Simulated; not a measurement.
Chalcopyrite AgAlS2 was calculated with LDA (plane waves, PAW).

Settings: plane-wave cutoff 520 eV, 8×8×8 k mesh, Fermi–Dirac smearing 0.01 eV, no spin polarisation, scalar-relativistic PAW data made under PBE.

Shape and atoms are relaxed at each volume.

The direct gap at Γ against volume; x = 100 ln(V/20.057 Å³). One gap is withheld.

```json
[
 {"V (Å³/atom)": "19.255", "x": "-4.08", "gap (eV)": "1.975"},
 {"V (Å³/atom)": "19.656", "x": "-2.02", "gap (eV)": "1.895"},
 {"V (Å³/atom)": "20.057", "x": "0.00", "gap (eV)": "1.819"},
 {"V (Å³/atom)": "20.458", "x": "1.98", "gap (eV)": "1.747"},
 {"V (Å³/atom)": "20.859", "x": "3.92", "gap (eV)": "?"}
]
```

**Question.** Fit a straight line to the rows shown, give the volume deformation potential and predict the withheld gap.

**Answer.** Means of the 4 rows: x̄ = -1.030, ȳ = 1.8590 eV. Σ(x − x̄)(y − ȳ) = -0.7678 and Σ(x − x̄)² = 20.404, so the slope is -0.0376 eV per unit of x, and dE_g/d ln V = -3.8 eV. At x = 3.92: 1.8590 + (-0.0376) × (3.92 − (-1.030)) = 1.673 eV. The run gives 1.678 eV, 0.005 eV above the line.

Measured, for comparison: band gap 3.6 eV (temperature not stated, not corrected to a static lattice, direct or pseudo-direct at Γ; as tabulated in Ghosh et al. (2024), arXiv:2401.16805).

Spin–orbit coupling is not included.

Note: the bulk modulus comes from volumes at which shape and atoms were relaxed.
